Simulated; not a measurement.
Results of r²SCAN (PAW) for chalcopyrite CdSnP2.

Settings: plane-wave cutoff 560 eV, 8×8×8 k mesh, Fermi–Dirac smearing 0.01 eV, scalar-relativistic PAW data made under PBE.

Shape and atoms are relaxed at each volume.

The direct gap at Γ against volume; x = 100 ln(V/25.519 Å³). One gap is withheld.

| V (Å³/atom) | x | gap (eV) |
|---|---|---|
| 24.498 | -4.08 | ? |
| 25.008 | -2.02 | 0.881 |
| 25.519 | 0.00 | 0.782 |
| 26.029 | 1.98 | 0.686 |
| 26.539 | 3.92 | 0.592 |

Problem. Fit a straight line to the rows shown, give the volume deformation potential and predict the withheld gap.

Solution. Means of the 4 rows: x̄ = 0.970, ȳ = 0.7353 eV. Σ(x − x̄)(y − ȳ) = -0.9535 and Σ(x − x̄)² = 19.604, so the slope is -0.0486 eV per unit of x, and dE_g/d ln V = -4.9 eV. At x = -4.08: 0.7353 + (-0.0486) × (-4.08 − (0.970)) = 0.981 eV. The run gives 0.982 eV, 0.001 eV above the line.

Measured, for comparison: band gap 1.17 eV (temperature not stated, no zero-point or thermal correction, direct or pseudo-direct at Γ; as tabulated in Ghosh et al. (2024), arXiv:2401.16805).

Spin–orbit coupling is not included.

Note: the relaxation could not lower the start's symmetry, so the cell can be a saddle point above a distorted one.
